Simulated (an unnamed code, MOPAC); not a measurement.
# Zinc-blende CdS (metastable phase), band gap

Reference value: 2.48 eV (measured, 4 K, zero-point motion not removed, our sources range from 2.48 to 2.55; as tabulated in arXiv:1206.3780).

```
level (code)                                 value (eV)  cell (Å³/atom)
----------------------------------------  -------------  --------------
PM7 semi-empirical Hartree-Fock (MOPAC)            6.62           25.88
LDA+SOC (unnamed code)                          0.87 (direct)           24.62
BLYP (unnamed code)                                       [?]           24.62
PBE+SOC (unnamed code)                          1.15 (direct)           24.62
PBEsol+SOC (unnamed code)                       1.00 (direct)           24.62
PBEsol-D3(BJ) (unnamed code)                             1.07           24.00
r²SCAN-D4 (unnamed code)                                  [?]           25.10
r²SCAN+rVV10 (unnamed code)                              1.52           25.03
dielectric-dependent PBE hybrid (unnamed code)           2.22           24.62
HSE06+SOC (unnamed code)                        2.16 (direct)           24.62
r²SCAN0 (unnamed code)                                    [?]           24.62
Hartree–Fock (unnamed code)                               [?]           24.62
```

Task: What belongs in the gaps?

Result: 
- BLYP (unnamed code), value (eV): 1.11
- r²SCAN-D4 (unnamed code), value (eV): 1.57
- r²SCAN0 (unnamed code), value (eV): 3.08
- Hartree–Fock (unnamed code), value (eV): 8.51

Differences against the reference: PM7 semi-empirical Hartree-Fock (MOPAC) +4.14 eV, LDA+SOC -1.61 eV, BLYP -1.37 eV, PBE+SOC -1.33 eV, PBEsol+SOC -1.48 eV, PBEsol-D3(BJ) -1.41 eV, r²SCAN-D4 -0.91 eV, r²SCAN+rVV10 -0.96 eV, dielectric-dependent PBE hybrid -0.26 eV, HSE06+SOC -0.32 eV, r²SCAN0 +0.60 eV, Hartree–Fock +6.03 eV.

Leaving aside PM7 semi-empirical Hartree-Fock (MOPAC) (doubt noted below): Once the reference is moved by up to 0.17 eV (a margin picked here for doubts on the reference and the settings, and for temperature and zero-point motion) and values within 0.03 eV count as equal, the nearest can be dielectric-dependent PBE hybrid (-0.26 eV) or r²SCAN0 (+0.60 eV). Among them Hartree–Fock (+6.03 eV) misses by most.

Semilocal Kohn–Sham gaps run low as a rule, and all computed gaps are for a static lattice, while measured ones hold electron–phonon shifts unless said otherwise. Spin–orbit coupling is included only where a level's name says +SOC; with heavier elements it mostly lowers gaps and can invert bands.  The dielectric-dependent PBE hybrid took an exact-exchange fraction of 0.163 (1/ε∞ as computed). PM7 semi-empirical Hartree-Fock (MOPAC): the gap is read on the k mesh or supercell of the run alone and can be too large. PM7 semi-empirical Hartree-Fock (MOPAC): the method was fitted mainly to molecules. PM7 semi-empirical Hartree-Fock (MOPAC): gaps of these semi-empirical methods are Hartree–Fock-like level differences, and their formation enthalpies are fitted 298 K values. Values are at the measured cell; PM7 semi-empirical Hartree-Fock (MOPAC) at the level's own equilibrium cell; PBEsol-D3(BJ) at the level's own equilibrium cell; r²SCAN-D4 at the level's own relaxed cell; r²SCAN+rVV10 at the level's own equilibrium cell. Cutoffs and k meshes differ between the levels. The unnamed code's density-functional and Hartree–Fock values are scalar-relativistic unless marked +SOC, with PAW data made under PBE.

Differences are worked out from the printed values.
